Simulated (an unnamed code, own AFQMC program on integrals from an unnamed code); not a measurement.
# SiNF (triplet): quantum Monte Carlo beside coupled cluster at distance N2–Si3 = 2.056 Å, cc-pVDZ

How near does AFQMC come to the top of the ladder for SiNF (triplet)?

Computed with the unnamed code, Gaussian basis, and an in-house AFQMC program on its integrals; all values are calculated. Level: cc-pVDZ, frozen cores.

The runs, in order: PBE (unrestricted); r2SCAN (unrestricted); PBE0 (unrestricted); B3LYP (unrestricted); wB97M-V (unrestricted); B2PLYP (unrestricted); CCSD(T) on ROHF; Phaseless AFQMC, CISD trial on ROHF; Phaseless AFQMC, single-determinant trial on ROHF; Free-projection AFQMC, CISD trial on ROHF; CCSD(T) on UHF; Phaseless AFQMC, CISD trial on UHF; Phaseless AFQMC, single-determinant trial on UHF; Free-projection AFQMC, CISD trial on UHF.

1 further run of the same task is left out (it didn't finish). Runs told in other sessions of the task aren't counted.

## (1) What is computed

The geometry derives from a PBE0/def2-TZVP stationary point (not a proven minimum). One bond is set to the value named and the two fragments are kept rigid.

3 atoms, charge 0, spin multiplicity 3.

Atoms are counted from 1 here; the program's logs count them from 0.

Bond lengths: F1–Si3 1.593 Å, N2–Si3 2.056 Å. Angles: F1–Si3–N2 114.3°.

## (2) PBE (unrestricted)

in.yaml

```yaml
crystal:
  periodic: [false, false, false]
  atoms:
    - {symbol: F, position_ang: [0.000000, 0.313867, 1.324421]}
    - {symbol: N, position_ang: [0.000000, 0.625031, -1.735376]}
    - {symbol: Si, position_ang: [0.000000, -0.524028, -0.030443]}
basis:
  gaussian: {orbitals: cc-pVDZ}
magnetization: {spin_polarized: true, initial_magnetization: 2}
hamiltonian: {xc: {name: PBE}}
output: {orbitals: {seedname: orbitals}}
```

On the command line:

```bash
> dft run in.yaml --threads 1 --pin off --events-out ev --progress --plain --max-ram 1382MiB
```

The program printed:

```text
Functional definition: PBE
  name "PBE"
  cite "Perdew, Burke & Ernzerhof, Phys. Rev. Lett. 77, 3865 (1996) doi:10.1103/PhysRevLett.77.3865"
  parent pbe
  parameter kappa = 0.804
  parameter beta = 0.06672455060314922
  exchange = pbe_x(kappa = kappa, mu = beta*pi^2/3)
  correlation = pbe_c(beta = beta)
572 factors; their error is unknown
mean field evaluation 1: about -12063.9833 eV, gradient 3.9e1 eV
mean field evaluation 2: about -11957.7116 eV, gradient 1.0e2 eV
mean field evaluation 4: about -12068.7735 eV, gradient 2.6e1 eV
mean field evaluation 8: about -12072.8187 eV, gradient 8.5e-2 eV
mean field evaluation 16: about -12072.8013 eV, gradient 4.1e-4 eV
mean field evaluation 32: about -12072.5637 eV, gradient 3.3e-2 eV
mean field evaluation 64: about -12071.9015 eV, gradient 2.9e0 eV
mean field -12072.80127812 eV, -443.6672637324 hartree, gradient 4.9e-6 eV, S^2 2.007903; 5 other end points of the search recorded, 0 dependent functions left out
reference -12072.80130207 eV, -443.6672646126 hartree; 16, 14 occupied and 30, 32 virtual orbitals, 572 factors
Total energy: -12072.80130207 eV, -443.6672646126 hartree
```

Wall time 1.8 s (1 thread of AMD EPYC 9R45 (Zen 5), shared host).

From the report: ⟨S²⟩ of the determinant 2.008 (pure triplet: 2.00).

## (3) r2SCAN (unrestricted)

in.yaml, as its differences from that of step 2:

```diff
@@ -9,3 +9,2 @@
 magnetization: {spin_polarized: true, initial_magnetization: 2}
-hamiltonian: {xc: {name: PBE}}
-output: {orbitals: {seedname: orbitals}}
+hamiltonian: {xc: {name: r2SCAN}}
```

Launched as before.

The program printed, cut to the lines that bear on the results:

```text
Functional definition: r2SCAN
  name "r2SCAN"
  cite "Furness, Kaplan, Ning, Perdew & Sun, J. Phys. Chem. Lett. 11, 8208 (2020) doi:10.1021/acs.jpclett.0c02405"
  cite "Furness, Kaplan, Ning, Perdew & Sun, J. Phys. Chem. Lett. 11, 9248 (2020) doi:10.1021/acs.jpclett.0c03077"
  parent r2scan
[...]
572 factors; their error is unknown
[...]
mean field -12078.42250054 eV, -443.8738398460 hartree, gradient 2.8e-6 eV, S^2 2.015064; 8 other end points of the search recorded, 0 dependent functions left out
reference -12078.42250796 eV, -443.8738401187 hartree; 16, 14 occupied and 30, 32 virtual orbitals, 572 factors
Total energy: -12078.42250796 eV, -443.8738401187 hartree
```

Run time: 4.5 s. Hardware: 1 thread of AMD EPYC 9R45 (Zen 5), shared host.

From the report: ⟨S²⟩ of the determinant 2.015 (pure triplet: 2.00).

## (4) PBE0 (unrestricted)

in.yaml, as its differences from that of step 3:

```diff
@@ -9,2 +9,3 @@
 magnetization: {spin_polarized: true, initial_magnetization: 2}
-hamiltonian: {xc: {name: r2SCAN}}
+hamiltonian: {xc: {name: PBE0}}
+output: {orbitals: {seedname: orbitals}}
```

Launched as before.

The program printed, cut to the lines that bear on the results:

```text
Functional definition: PBE0
  name "PBE0"
  cite "Adamo & Barone, J. Chem. Phys. 110, 6158 (1999) doi:10.1063/1.478522"
  cite "Perdew, Burke & Ernzerhof, Phys. Rev. Lett. 77, 3865 (1996) doi:10.1103/PhysRevLett.77.3865"
  parent pbe
[...]
450 factors; integrals over basis functions are off by at most 6.7e-4 eV
[...]
mean field -12073.46433505 eV, -443.6916306250 hartree, gradient 4.9e-6 eV, S^2 2.011492; 6 other end points of the search recorded, 0 dependent functions left out
reference -12073.46435276 eV, -443.6916312757 hartree; 16, 14 occupied and 30, 32 virtual orbitals, 450 factors
Total energy: -12073.46435276 eV, -443.6916312757 hartree
```

It took 1.9 s on 1 thread of AMD EPYC 9R45 (Zen 5), shared host.

From the report: ⟨S²⟩ of the determinant 2.011 (pure triplet: 2.00).

## (5) B3LYP (unrestricted)

in.yaml, as its differences from that of step 4:

```diff
@@ -9,3 +9,2 @@
 magnetization: {spin_polarized: true, initial_magnetization: 2}
-hamiltonian: {xc: {name: PBE0}}
-output: {orbitals: {seedname: orbitals}}
+hamiltonian: {xc: {name: B3LYP}}
```

Launched as before.

The program printed, cut to the lines that bear on the results:

```text
Functional definition: B3LYP
  name "B3LYP"
  cite "Stephens, Devlin, Chabalowski & Frisch, J. Phys. Chem. 98, 11623 (1994) doi:10.1021/j100096a001"
  cite "Becke, Phys. Rev. A 38, 3098 (1988) doi:10.1103/PhysRevA.38.3098"
  cite "Lee, Yang & Parr, Phys. Rev. B 37, 785 (1988) doi:10.1103/PhysRevB.37.785"
  cite "Vosko, Wilk & Nusair, Can. J. Phys. 58, 1200 (1980) doi:10.1139/p80-159"
[...]
450 factors; integrals over basis functions are off by at most 6.7e-4 eV
[...]
mean field -12081.59532123 eV, -443.9904388557 hartree, gradient 5.3e-6 eV, S^2 2.010188; 4 other end points of the search recorded, 0 dependent functions left out
reference -12081.59549022 eV, -443.9904450660 hartree; 16, 14 occupied and 30, 32 virtual orbitals, 450 factors
Total energy: -12081.59549022 eV, -443.9904450660 hartree
```

It took 1.7 s on 1 thread of AMD EPYC 9R45 (Zen 5), shared host.

From the report: ⟨S²⟩ of the determinant 2.010 (pure triplet: 2.00).

## (6) wB97M-V (unrestricted)

in.yaml, as its differences from that of step 5:

```diff
@@ -9,2 +9,3 @@
 magnetization: {spin_polarized: true, initial_magnetization: 2}
-hamiltonian: {xc: {name: B3LYP}}
+hamiltonian: {xc: {name: wB97M-V}}
+output: {orbitals: {seedname: orbitals}}
```

The command is unchanged.

The program printed, cut to the lines that bear on the results:

```text
Functional definition: wB97M-V
  name "wB97M-V"
  cite "Mardirossian & Head-Gordon, J. Chem. Phys. 144, 214110 (2016) doi:10.1063/1.4952647"
  cite "Becke, J. Chem. Phys. 107, 8554 (1997) doi:10.1063/1.475007"
  cite "Vydrov & Van Voorhis, J. Chem. Phys. 133, 244103 (2010) doi:10.1063/1.3521275"
  # Of w^i u^j: cxij and so on, Table III.
[...]
  gx(w, u) = 1 - cx + cx01*u + cx10*w
  gss(w, u) = css00 + css04*u^4 + css10*w + css20*w^2 + css43*w^4*u^3
  gos(w, u) = cos00 + cos10*w + (cos20 + cos21*u)*w^2 + (cos60 + cos61*u)*w^6
[...]
      + integral(e_c_pw_mod_opposite_spin*gos(b97_w_opposite, b97_u_opposite)) + vv10(b, c)
450 factors; integrals over basis functions are off by at most 6.7e-4 eV
115 factors; integrals over basis functions are off by at most 8.6e-6 eV
[...]
mean field -12079.70504973 eV, -443.9209726595 hartree, gradient 1.4e-5 eV, S^2 2.014094; 4 other end points of the search recorded, 0 dependent functions left out
reference -12079.70507729 eV, -443.9209736722 hartree; 16, 14 occupied and 30, 32 virtual orbitals, 450 factors
Total energy: -12079.70507729 eV, -443.9209736722 hartree
```

Wall time 6 s (1 thread of AMD EPYC 9R45 (Zen 5), shared host).

From the report: ⟨S²⟩ of the determinant 2.014 (pure triplet: 2.00).

## (7) B2PLYP (unrestricted)

in.yaml, as its differences from that of step 6:

```diff
@@ -9,3 +9,3 @@
 magnetization: {spin_polarized: true, initial_magnetization: 2}
-hamiltonian: {xc: {name: wB97M-V}}
-output: {orbitals: {seedname: orbitals}}
+hamiltonian: {xc: {name: B2PLYP}}
+correlation: {electrons: outside_noble_gas}
```

Same command.

The program printed, cut to the lines that bear on the results:

```text
Functional definition: B2PLYP
  name "B2PLYP"
  cite "Grimme, J. Chem. Phys. 124, 034108 (2006) doi:10.1063/1.2148954"
  cite "Becke, Phys. Rev. A 38, 3098 (1988) doi:10.1103/PhysRevA.38.3098"
  cite "Lee, Yang & Parr, Phys. Rev. B 37, 785 (1988) doi:10.1103/PhysRevB.37.785"
[...]
450 factors; integrals over basis functions are off by at most 6.7e-4 eV
[...]
mean field -12071.19991642 eV, -443.6084147752 hartree, gradient 2.0e-6 eV, S^2 2.018123; 9 other end points of the search recorded, 0 dependent functions left out
7 core orbitals not correlated: weight in the atoms' cores, before any rotation towards them, 1.000 or more for the frozen orbitals, at most 0.000 for the correlated occupied ones
reference -12071.20002344 eV, -443.6084187082 hartree; 9, 7 occupied and 30, 32 virtual orbitals, 450 factors
second order -12.10773274 eV of doubles, -0.00000000 eV of singles
Total energy: -12074.46911128 eV, -443.7285554704 hartree
```

It took 3.8 s on 1 thread of AMD EPYC 9R45 (Zen 5), shared host.

From the report: ⟨S²⟩ of the determinant 2.018 (pure triplet: 2.00).

## (8) CCSD(T) on ROHF

in.yaml, as its differences from that of step 7:

```diff
@@ -8,4 +8,3 @@
   gaussian: {orbitals: cc-pVDZ}
-magnetization: {spin_polarized: true, initial_magnetization: 2}
-hamiltonian: {xc: {name: B2PLYP}}
-correlation: {electrons: outside_noble_gas}
+magnetization: {spin_polarized: false, initial_magnetization: 2}
+correlation: {method: ccsd_t, electrons: outside_noble_gas, hamiltonian_folder: ham}
```

The command is unchanged.

The program printed, cut to the lines that bear on the results:

```text
Functional definition: HF
  name "HF"
  cite "Fock, Z. Phys. 61, 126 (1930) doi:10.1007/BF01340294"
  parent pbe
[...]
450 factors; integrals over basis functions are off by at most 6.7e-4 eV
[...]
mean field -12047.96159515 eV, -442.7544222202 hartree, gradient 1.1e-6 eV, S^2 2.000000; 12 other end points of the search recorded, 0 dependent functions left out
[...]
determinant -12047.96159515 eV, -442.7544222202 hartree, with singles and doubles -12058.78227421 eV, -443.1520748409 hartree
determinant -12046.83069471 eV, -442.7128623955 hartree, with singles and doubles -12058.15861860 eV, -443.1291559201 hartree
determinant -12046.35993077 eV, -442.6955621399 hartree, with singles and doubles -12057.36128815 eV, -443.0998545666 hartree
7 core orbitals not correlated: weight in the atoms' cores, before any rotation towards them, 1.000 or more for the frozen orbitals, at most 0.000 for the correlated occupied ones
reference -12047.96159515 eV, -442.7544222202 hartree; 9, 7 occupied and 30, 32 virtual orbitals, 450 factors
second order -9.84835448 eV of doubles, -0.10145252 eV of singles
cycle   1  -10.82255806 eV  change   -1.9e-3 eV  update   2.9e-3
[...]
cycle  11  -10.82558048 eV  change    2.9e-6 eV  update   8.1e-6
perturbative correction -0.25860986 eV, -0.0095037370 hartree
Total energy: -12059.04578549 eV, -443.1617587020 hartree
```

It took 3.7 s on 1 thread of AMD EPYC 9R45 (Zen 5), shared host.

From the report: correlation -11.0842 eV; T1 0.026; largest double amplitude 0.07.

This run also writes the integrals to the folder ham.

## (9) Phaseless AFQMC, CISD trial on ROHF

It reads the integrals that the CCSD(T) run on this determinant wrote.

On the command line:

```bash
> afqmc ham --method phaseless --trial cisd --walkers 60 --populations 1 --least-time 40 --time-step 0.005 --steps-per-block 50 --equilibration-blocks 28 --max-blocks 300 --target-error 0.00048 --factor-cut 1e-05 --start spin_pure --seed 4833 --release-times 0.24,0.51,0.99,1.62,2.4 --release-step 0.03 --release-every 4 --taylor-order 6
```

The program printed:

```text
orbitals 39  electrons 9 7  factors 280 of 450
reference energy -442.75442222 Eh
CCSD correlation -0.39783260 Eh in 18 cycles, weight of the determinant in the CISD state 0.8474
energy of the start -443.152253 Eh
 block  time / (1/Eh)  mean weight  energy / Eh
     1     0.250  1.0006  -443.150564
     2     0.500  1.0011  -443.146739
     3     0.750  1.0017  -443.154254
     4     1.000  0.9996  -443.156337
     5     1.250  1.0024  -443.153979
     6     1.500  0.9967  -443.160838
     7     1.750  1.0005  -443.165897
     8     2.000  1.0025  -443.169130
     9     2.250  0.9990  -443.170089
    10     2.500  0.9980  -443.164670
    17     4.250  1.0008  -443.171542
    25     6.250  0.9983  -443.174368
    33     8.250  1.0021  -443.177523
    41    10.250  1.0006  -443.160365
    49    12.250  1.0044  -443.152710
    57    14.250  1.0003  -443.172753
    65    16.250  1.0013  -443.180255
    73    18.250  1.0001  -443.177432
    81    20.250  1.0010  -443.157091
    89    22.250  1.0006  -443.166695
    97    24.250  0.9989  -443.164839
   105    26.250  1.0008  -443.165030
   113    28.250  1.0036  -443.157125
   121    30.250  1.0019  -443.154487
   129    32.250  0.9984  -443.167216
   137    34.250  0.9976  -443.167443
   145    36.250  0.9982  -443.158497
   153    38.250  1.0017  -443.209734
   161    40.250  1.0002  -443.161856
   169    42.250  1.0011  -443.157347
   177    44.250  1.0040  -443.155555
   185    46.250  0.9973  -443.162622
   193    48.250  1.0021  -443.158769
   201    50.250  0.9996  -443.151924
   209    52.250  0.9979  -443.154262
   217    54.250  1.0000  -443.160028
   225    56.250  0.9955  -443.148950
   233    58.250  0.9995  -443.161734
   241    60.250  1.0007  -443.169992
   249    62.250  0.9987  -443.162737
   257    64.250  1.0016  -443.167823
   265    66.250  1.0002  -443.155523
   273    68.250  0.9993  -443.150023
   281    70.250  1.0024  -443.156096
   289    72.250  1.0014  -443.159054
   297    74.250  1.0021  -443.160845
   305    76.250  0.9952  -443.158670
   313    78.250  1.0020  -443.166290
   321    80.250  1.0005  -443.169441
blocks merged  error / Eh  count
     1  0.000481  300
     2  0.000555  150
     4  0.000616  75
     8  0.000571  37
    16  0.000660  18
    32  0.000708  9
released: time / (1/Eh)  energy / Eh  error  mean overlap
  0.24  -443.163708  0.000874  0.9890
  0.51  -443.163532  0.000920  0.9752
  0.99  -443.165289  0.000991  0.9535
  1.62  -443.163098  0.001507  0.9570
  2.40  -443.162272  0.001629  0.9527
energy -443.161855 +/- 0.000660 Eh
```

Energy -12059.0484 ± 0.0180 eV. Caveats: constraint bias not in the error.

## (10) Phaseless AFQMC, single-determinant trial on ROHF

It reads the integrals that the CCSD(T) run on this determinant wrote.

On the command line:

```bash
> afqmc ham --method phaseless --trial hf --walkers 120 --populations 1 --least-time 40 --time-step 0.005 --steps-per-block 20 --equilibration-blocks 112 --max-blocks 600 --target-error 0.00144 --factor-cut 1e-05 --start spin_pure --seed 4562 --taylor-order 6
```

The program printed:

```text
orbitals 39  electrons 9 7  factors 280 of 450
reference energy -442.75442222 Eh
CCSD correlation -0.39783260 Eh in 18 cycles, weight of the determinant in the CISD state 0.8474
energy of the start -442.754427 Eh
 block  time / (1/Eh)  mean weight  energy / Eh
     1     0.100  1.0035  -442.877195
     2     0.200  1.0061  -442.939798
     3     0.300  1.0029  -443.022651
     4     0.400  1.0040  -443.048175
     5     0.500  1.0033  -443.079948
     6     0.600  1.0009  -443.069785
     7     0.700  1.0018  -443.063246
     8     0.800  1.0005  -443.089130
     9     0.900  1.0042  -443.089457
    10     1.000  1.0004  -443.112123
    18     1.800  1.0004  -443.169766
    35     3.500  0.9987  -443.209663
    52     5.200  1.0013  -443.111942
    69     6.900  1.0021  -443.182435
    86     8.600  0.9971  -443.141141
   103    10.300  1.0004  -443.132806
   120    12.000  1.0010  -443.107927
   137    13.700  0.9995  -443.144676
   154    15.400  1.0000  -443.183672
   171    17.100  1.0017  -443.094554
   188    18.800  0.9950  -443.154176
   205    20.500  1.0026  -443.147732
   222    22.200  0.9998  -443.182230
   239    23.900  1.0033  -443.143275
   256    25.600  0.9984  -443.152246
   273    27.300  0.9996  -443.205033
   290    29.000  0.9981  -443.107602
   307    30.700  0.9995  -443.175536
   324    32.400  1.0010  -443.134574
   341    34.100  1.0007  -443.222139
   358    35.800  1.0018  -443.195617
   375    37.500  1.0007  -443.161070
   392    39.200  1.0008  -443.172220
   409    40.900  0.9981  -443.173180
   426    42.600  1.0029  -443.106113
   443    44.300  1.0021  -443.171443
   460    46.000  1.0032  -443.155064
   477    47.700  0.9969  -443.264973
   494    49.400  0.9984  -443.209762
   511    51.100  0.9991  -443.099185
   528    52.800  0.9956  -443.096178
   545    54.500  1.0005  -443.179965
   562    56.200  0.9982  -443.151572
   579    57.900  1.0009  -443.127023
   596    59.600  1.0006  -443.175823
   613    61.300  0.9984  -443.146120
   630    63.000  1.0002  -443.111245
   647    64.700  0.9992  -443.191368
   664    66.400  1.0007  -443.124237
   681    68.100  1.0034  -443.229120
   698    69.800  1.0016  -443.134635
blocks merged  error / Eh  count
     1  0.001306  600
     2  0.001685  300
     4  0.002123  150
     8  0.002634  75
    16  0.003048  37
    32  0.002651  18
    64  0.002380  9
energy -443.163340 +/- 0.003048 Eh
```

Energy -12059.0888 ± 0.0829 eV. Caveats: constraint bias not in the error; error above the target.

## (11) Free-projection AFQMC, CISD trial on ROHF

It reads the integrals that the CCSD(T) run on this determinant wrote.

On the command line:

```bash
> afqmc ham --method free --trial cisd --walkers 60 --time-step 0.03 --max-blocks 80 --target-error 0.00048 --factor-cut 1e-05 --seed 3647 --times 0,0.21,0.42,0.81,1.2,1.8,2.4,3 --taylor-order 8
```

The program printed:

```text
orbitals 39  electrons 9 7  factors 280 of 450
reference energy -442.75442222 Eh
CCSD correlation -0.39783260 Eh in 18 cycles, weight of the determinant in the CISD state 0.8474
repeat  energy at the last time / Eh  error
    10  -443.160383  0.004833
    20  -443.163518  0.003428
    30  -443.163020  0.002464
    40  -443.162722  0.002496
    50  -443.162308  0.002037
    60  -443.161975  0.001793
    70  -443.161629  0.001552
    80  -443.161875  0.001414
time / (1/Eh)  energy / Eh  error  mean overlap
  0.00  -443.152319  0.000418  1.1795
  0.21  -443.157305  0.000466  1.1794
  0.42  -443.159502  0.000510  1.1841
  0.81  -443.161187  0.000595  1.1830
  1.20  -443.162558  0.000605  1.1990
  1.80  -443.163532  0.001009  1.1899
  2.40  -443.163784  0.001257  1.1939
  3.00  -443.161875  0.001414  1.2190
energy -443.161875 +/- 0.001414 Eh
```

Energy -12059.0489 ± 0.0385 eV. Caveats: remainder of the start not in the error; error above the target.

## (12) CCSD(T) on UHF

in.yaml, as its differences from that of step 8:

```diff
@@ -8,3 +8,3 @@
   gaussian: {orbitals: cc-pVDZ}
-magnetization: {spin_polarized: false, initial_magnetization: 2}
+magnetization: {spin_polarized: true, initial_magnetization: 2}
 correlation: {method: ccsd_t, electrons: outside_noble_gas, hamiltonian_folder: ham}
```

On the command line:

```bash
> dft run in.yaml --threads 1 --pin off --events-out ev --progress --plain --max-ram 1382MiB
```

The program printed, cut to the lines that bear on the results:

```text
Functional definition: HF
  name "HF"
  cite "Fock, Z. Phys. 61, 126 (1930) doi:10.1007/BF01340294"
  parent pbe
[...]
450 factors; integrals over basis functions are off by at most 6.7e-4 eV
[...]
mean field -12048.20025938 eV, -442.7631929688 hartree, gradient 2.6e-6 eV, S^2 2.277603; 17 other end points of the search recorded, 0 dependent functions left out
determinant -12048.20025938 eV, -442.7631929688 hartree, with singles and doubles -12058.73454005 eV, -443.1503206431 hartree
determinant -12047.62382070 eV, -442.7420092380 hartree, with singles and doubles -12058.13376639 eV, -443.1282426181 hartree
determinant -12046.54528373 eV, -442.7023737354 hartree, with singles and doubles -12057.36571407 eV, -443.1000172162 hartree
determinant -12046.52396835 eV, -442.7015904095 hartree, with singles and doubles -12057.77476696 eV, -443.1150496326 hartree
determinant -12045.96242002 eV, -442.6809538893 hartree, with singles and doubles -12056.02193210 eV, -443.0506341395 hartree
determinant -12045.72160738 eV, -442.6721041877 hartree, with singles and doubles -12055.96599874 eV, -443.0485786263 hartree
determinant -12048.16289344 eV, -442.7618197958 hartree, with singles and doubles -12058.78605490 eV, -443.1522137788 hartree
7 core orbitals not correlated: weight in the atoms' cores, before any rotation towards them, 1.000 or more for the frozen orbitals, at most 0.000 for the correlated occupied ones
reference -12048.20025938 eV, -442.7631929688 hartree; 9, 7 occupied and 30, 32 virtual orbitals, 450 factors
second order -9.54915545 eV of doubles, -0.00000000 eV of singles
cycle   1  -10.54592027 eV  change   -1.2e-2 eV  update   1.0e-2
[...]
cycle  23  -10.58568493 eV  change    6.7e-6 eV  update   5.1e-6
perturbative correction -0.25622136 eV, -0.0094159613 hartree
Total energy: -12059.04216567 eV, -443.1616256760 hartree
```

Run time: 10 s. Hardware: 1 thread of AMD EPYC 9R45 (Zen 5), shared host.

From the report: ⟨S²⟩ of the determinant 2.278 (pure triplet: 2.00); correlation -10.8419 eV; T1 0.063; largest double amplitude 0.08.

This run also writes the integrals to the folder ham.

[end of part 1 of 2]
